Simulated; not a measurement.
In plane-wave PAW PBEsol, K in the bcc (W type) structure (Im-3m) relaxes to a = 5.213 Å.

Electronic character: metallic (no gap).

Measured, for comparison: a (Å) 5.212 [static lattice; 0 K; as given in Gábor I. Csonka, John P. Perdew, Adrienn Ruzsinszky et al., Physical Review B (2009), arXiv:0903.4037] against 5.213. The calculation is for a static lattice.

Symmetry was held in the PBEsol relaxation.

Potentials: the earlier of the program's two PAW sets. The files were generated under PBE; for other functionals the program regenerates the frozen cores, and for LDA and PBEsol the local potential too.
